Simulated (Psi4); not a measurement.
HLi, charge +1, doublet, at the geometry of the source list (a state made from the parent by changing its charge; the spin is typed, not shown lowest); B3LYP/6-31G* run with Psi4 1.11.

Input for Psi4:
```
memory 2 GB

molecule {
1 2
Li    0.00000000    0.00000000    0.82000000
H     0.00000000    0.00000000   -0.82000000
}

set {
  basis 6-31g*
  reference uks
  scf_type pk
  puream true
  d_convergence 1e-8
  dft_radial_points 99
  dft_spherical_points 590
}

energy('b3lyp')
print_variables()
```

### Question
Write the output that Psi4 gives for this input, abridged.

### Answer

```
   => Loading Basis Set <=

    Name: 6-31G*
    Role: ORBITAL
    Keyword: BASIS

         ---------------------------------------------------------
                                   SCF
               by Justin Turney, Rob Parrish, Andy Simmonett
                          and Daniel G. A. Smith
                              UKS Reference
         ---------------------------------------------------------

  ==> Geometry <==

    Molecular point group: c2v
    Full point group: C_inf_v

    Geometry (in Angstrom), charge = 1, multiplicity = 2:

       Center              X                  Y                   Z               Mass
    ------------   -----------------  -----------------  -----------------  -----------------
         LI           0.000000000000     0.000000000000     0.205990576603     7.016003436600
         H            0.000000000000     0.000000000000    -1.434009423397     1.007825032230

  Running in c2v symmetry.

  Rotational constants: A = ************  B =      7.11239  C =      7.11239 [cm^-1]
  Rotational constants: A = ************  B = 213224.05825  C = 213224.05825 [MHz]
  Nuclear repulsion =    0.968007092689024

  Charge       = 1
  Multiplicity = 2
  Electrons    = 3
  Nalpha       = 2
  Nbeta        = 1

  ==> Algorithm <==

  SCF Algorithm Type is PK.
  DIIS enabled.
  MOM disabled.
  Fractional occupation disabled.
  Guess Type is SAD.
  Energy threshold   = 1.00e-06
  Density threshold  = 1.00e-08
  Integral threshold = 1.00e-12

  ==> Primary Basis <==

  Basis Set: 6-31G*
    Blend: 6-31G*
    Number of shells: 8
    Number of basis functions: 16
    Number of Cartesian functions: 17
    Spherical Harmonics?: true
    Max angular momentum: 2

  ==> DFT Potential <==

   => LibXC <=

    Version 7.1.2
    S. Lehtola, C. Steigemann, M. J. T. Oliveira, and M. A. L. Marques,  SoftwareX 7, 1–5 (2018) (10.1016/j.softx.2017.11.002)

   => Composite Functional: B3LYP <=

    B3LYP Hyb-GGA Exchange-Correlation Functional

    P. J. Stephens, F. J. Devlin, C. F. Chabalowski, and M. J. Frisch,  J. Phys. Chem. 98, 11623 (1994) (10.1021/j100096a001)

    Deriv               =              1
    GGA                 =           TRUE
    Meta                =          FALSE

    Exchange Hybrid     =           TRUE
    MP2 Hybrid          =          FALSE

   => Exchange Functionals <=

    0.0800   Slater exchange
    0.7200         Becke 88

   => Exact (HF) Exchange <=

    0.2000               HF

[...]

   @Spin Contamination Metric:   2.037461543E-06
   @S^2 Expected:                7.500000000E-01
   @S^2 Observed:                7.500020375E-01
   @S   Expected:                5.000000000E-01
   @S   Observed:                5.000000000E-01

    Orbital Energies [Eh]
    ---------------------

    Alpha Occupied:

[...]
    Alpha Virtual:

[...]
    Beta Occupied:

       1A1    -2.340086

    Beta Virtual:

[...]
    Final Occupation by Irrep:
             A1    A2    B1    B2
    DOCC [     1,    0,    0,    0 ]
    SOCC [     1,    0,    0,    0 ]
    NA   [     2,    0,    0,    0 ]
    NB   [     1,    0,    0,    0 ]

  @UKS Final Energy:    -7.77848965458382

   => Energetics <=

    Nuclear Repulsion Energy =              0.9680070926890244
    One-Electron Energy =                 -11.0006831167146757
    Two-Electron Energy =                   3.8821380111910488
    DFT Exchange-Correlation Energy =      -1.6279516417492197
    Empirical Dispersion Energy =           0.0000000000000000
    VV10 Nonlocal Energy =                  0.0000000000000000
    Total Energy =                         -7.7784896545838214

  UHF NO Occupations:
  HONO-1 :    1 A1 1.9999990
  HONO-0 :    2 A1 1.0000000
  LUNO+0 :    3 A1 0.0000010
  LUNO+1 :    4 A1 0.0000000
  LUNO+2 :    5 A1 0.0000000
  LUNO+3 :    6 A1 0.0000000

Computation Completed

Properties will be evaluated at   0.000000,   0.000000,   0.000000 [a0]

Properties computed using the SCF density matrix

 Multipole Moments:

 ------------------------------------------------------------------------------------
     Multipole            Electronic (a.u.)      Nuclear  (a.u.)        Total (a.u.)
 ------------------------------------------------------------------------------------

 L = 1.  Multiply by 2.5417464519 to convert [e a0] to [Debye]
 Dipole X            :          0.0000000            0.0000000            0.0000000
 Dipole Y            :          0.0000000            0.0000000            0.0000000
 Dipole Z            :          1.7699153           -1.5420877            0.2278275
 Magnitude           :                                                    0.2278275

 ------------------------------------------------------------------------------------

  Variable Map:
  ----------------------------------------------------------------------------
[...]
  Array Variable Map:
  ----------------------------------------------------------------------------
[...]
[...]
```
